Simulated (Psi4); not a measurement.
**N2O (nitrous oxide): B3LYP/6-31G(d) (spherical functions)**

What is the vertical ionisation energy of N2O (nitrous oxide) at B3LYP/6-31G* (spherical functions)? 

Program for the calculation: Psi4 1.11.

**The experiment to reproduce.**

From NIST CCCBDB, for the gas: dipole moment 0.17 D.

The runs below are set against these values where they give the same quantity.

**1. The molecule**

N2O: 3 atoms, total charge 0, spin state singlet. As SMILES, `N#[N+][O-]`. The shape is that of a PBE0-D4/def2-TZVP optimisation.

Bond lengths: N1–N2 1.118 Å, N2–O3 1.174 Å. Angles: N1–N2–O3 180.0°.

**2. A single-point energy at B3LYP/6-31G(d) (spherical functions)**

input.in

```
memory 1600 mb

molecule {
  0 1
  N     -0.511700     1.001300    -0.167900
  N     -0.008400     0.016500    -0.002800
  O      0.520100    -1.017800     0.170700
  symmetry c1
}

set globals {
  basis 6-31G*
  puream true
  e_convergence 1e-09
  d_convergence 1e-08
  scf_type pk
  dft_radial_points 99
  dft_spherical_points 590
}

e, wfn = energy('b3lyp', return_wfn=True)
oeprop(wfn, 'WIBERG_LOWDIN_INDICES', 'MULLIKEN_CHARGES', 'DIPOLE')
```

Started as:

```bash
$ psi4 -n 1 input.in input.out
```

input.out:

```text
[...]
  Running in c1 symmetry.
[...]
  Nuclear repulsion =   61.347861729966489
[...]
  Multiplicity = 1
[...]
  Nalpha       = 11
  Nbeta        = 11
[...]
    Number of basis functions: 42
[...]
   @RKS iter   1:  -184.56817994588909   -1.27105e-01   1.13554e-02 ADIIS/DIIS
[...]
   @RKS iter  10:  -184.65501734112070   -2.24532e-12   4.19291e-09 DIIS
[...]
    Orbital Energies [Eh]
    ---------------------
    Doubly Occupied:
       1A    -19.249235     2A    -14.568016     3A    -14.431280
       4A     -1.256262     5A     -1.096843     6A     -0.600849
       7A     -0.569479     8A     -0.569479     9A     -0.473027
      10A     -0.341798    11A     -0.341798
[...]
  @RKS Final Energy:  -184.65501734112070
   => Energetics <=
    Nuclear Repulsion Energy =             61.3478617299664890
    One-Electron Energy =                -372.0453129733484161
    Two-Electron Energy =                 144.0869530696357685
    DFT Exchange-Correlation Energy =     -18.0445191673745313
    Empirical Dispersion Energy =           0.0000000000000000
    VV10 Nonlocal Energy =                  0.0000000000000000
    Total Energy =                       -184.6550173411206970
[...]
 Multipole Moments:
 ------------------------------------------------------------------------------------
     Multipole            Electronic (a.u.)      Nuclear  (a.u.)        Total (a.u.)
 ------------------------------------------------------------------------------------
 L = 1.  Multiply by 2.5417464519 to convert [e a0] to [Debye]
 Dipole X            :          0.0000253           -0.0000005            0.0000248
 Dipole Y            :          0.0000310           -0.0000006            0.0000305
 Dipole Z            :         -0.0065333           -0.0089621           -0.0154954
 Magnitude           :                                                    0.0154955
[...]
  Mulliken Charges: (a.u.)
   Center  Symbol    Alpha    Beta     Spin     Total
       1     N     3.55382  3.55382  0.00000 -0.10764
       2     N     3.22886  3.22886  0.00000  0.54229
       3     O     4.21732  4.21732  0.00000 -0.43465
   Total alpha = 11.00000, Total beta = 11.00000, Total charge =  0.00000
  Wiberg Bond Indices using Orthogonal Lowdin Orbitals:
[...]
```

It took 2.8 s on 1 thread of Intel Xeon 6975P-C (Granite Rapids), shared host; peak memory 0.4 GiB.

**3. The doublet cation: energy and gradient at UB3LYP/6-31G(d) (spherical functions)**

n2o.xyz

```xyz
3
N2O
N     -0.511700     1.001300    -0.167900
N     -0.008400     0.016500    -0.002800
O      0.520100    -1.017800     0.170700
```

run.py

```python
import psi4

psi4.set_memory(1600000000)
psi4.set_num_threads(1)
psi4.set_output_file('psi4.out', False)

with open('n2o.xyz') as f:
    atoms = ''.join(f.readlines()[2:])
geom = psi4.geometry('1 2\n' + atoms + 'symmetry c1')

psi4.set_options({
    'basis': '6-31G*',
    'reference': 'uks',
    'puream': True,
    'e_convergence': 1e-09,
    'd_convergence': 1e-08,
    'scf_type': 'pk',
    'dft_radial_points': 99,
    'dft_spherical_points': 590,
    'maxiter': 100,
})

E, wfn = psi4.gradient("b3lyp", molecule=geom, return_wfn=True)
print('gradient / Eh bohr^-1')
print(E.np.round(6))
print(f'energy = {wfn.energy():.10f} Eh')
```

Started as:

```bash
$ python run.py
```

psi4.out:

```text
[...]
  Running in c1 symmetry.
[...]
  Nuclear repulsion =   61.347861729966489
[...]
  Multiplicity = 2
[...]
  Nalpha       = 11
  Nbeta        = 10
[...]
    Number of basis functions: 42
[...]
   @UKS iter   1:  -184.12908443701551    3.11991e-01   8.12045e-03 DIIS/ADIIS
[...]
   @UKS iter  13:  -184.18295587111044   -1.10845e-12   4.13282e-09 DIIS
[...]
   @S^2 Observed:                7.677393635E-01
[...]
    Orbital Energies [Eh]
    ---------------------
    Alpha Occupied:
       1A    -19.703229     2A    -14.933240     3A    -14.851711
       4A     -1.659682     5A     -1.497504     6A     -0.994150
       7A     -0.962658     8A     -0.936896     9A     -0.833255
      10A     -0.768843    11A     -0.727366
    Alpha Virtual:
      12A     -0.390273    13A     -0.368922    14A     -0.223317
      15A      0.127729    16A      0.263379    17A      0.272408
      18A      0.275647    19A      0.414655    20A      0.414916
      21A      0.424661    22A      0.431008    23A      0.603615
      24A      0.627123    25A      0.711128    26A      0.994435
[...]
  @UKS Final Energy:  -184.18295587111044
   => Energetics <=
    Nuclear Repulsion Energy =             61.3478617299664890
    One-Electron Energy =                -363.5614510228274980
    Two-Electron Energy =                 135.7353059157261441
    DFT Exchange-Correlation Energy =     -17.7046724939755684
    Empirical Dispersion Energy =           0.0000000000000000
    VV10 Nonlocal Energy =                  0.0000000000000000
    Total Energy =                       -184.1829558711104369
[...]
 Multipole Moments:
 ------------------------------------------------------------------------------------
     Multipole            Electronic (a.u.)      Nuclear  (a.u.)        Total (a.u.)
 ------------------------------------------------------------------------------------
 L = 1.  Multiply by 2.5417464519 to convert [e a0] to [Debye]
 Dipole X            :          0.0000255           -0.0000005            0.0000251
 Dipole Y            :          0.0000313           -0.0000006            0.0000308
 Dipole Z            :          0.0645241           -0.0089621            0.0555620
 Magnitude           :                                                    0.0555620
[...]
  -Total Gradient:
     Atom            X                  Y                   Z
    ------   -----------------  -----------------  -----------------
       1       -0.000003303935    -0.000004049291    -0.073252308294
       2        0.000003323636     0.000004071308     0.031141654431
       3       -0.000000018427    -0.000000020455     0.042111592205
[...]
```

The script printed:

```text
gradient / Eh bohr^-1
[[-3.0000e-06 -4.0000e-06 -7.3252e-02]
 [ 3.0000e-06  4.0000e-06  3.1142e-02]
 [-0.0000e+00 -0.0000e+00  4.2112e-02]]
energy = -184.1829558711 Eh
```

Run time: 5.4 s. Hardware: 1 thread of Intel Xeon 6975P-C (Granite Rapids), shared host; peak memory 0.41 GiB.

**4. Summary of results**

At B3LYP/6-31G* (spherical functions):

| quantity | value |
| --- | --- |
| singlet N2O: total energy | -184.65502 Eh |
| singlet N2O: dipole moment | 0.04 D |
| singlet N2O: HOMO energy | -9.30 eV |
| singlet N2O: LUMO energy | -0.21 eV |
| singlet N2O: HOMO–LUMO gap | 9.10 eV |
| doublet cation: total energy | -184.18296 Eh |
| doublet cation: HOMO energy (highest over α and β) | -19.31 eV |
| doublet cation: LUMO energy (lowest over α and β) | -16.37 eV |
| doublet cation: ⟨S²⟩ | 0.768 |
| doublet cation: largest force on an atom | 3.767 eV/Å |
| vertical ionisation energy (to the doublet cation) | 12.845 eV |

In words: The vertical ionisation energy comes to 12.85 eV (296 kcal/mol). −ε(HOMO) before ionisation, 9.30 eV, is 3.54 eV below this ionisation energy. Mulliken charges (singlet N2O) run from -0.43 on O3 to +0.54 on N2. At B3LYP/6-31G*: The measured dipole moment is 0.17 D (NIST CCCBDB); the computed value is 0.13 D (77 %) too low.
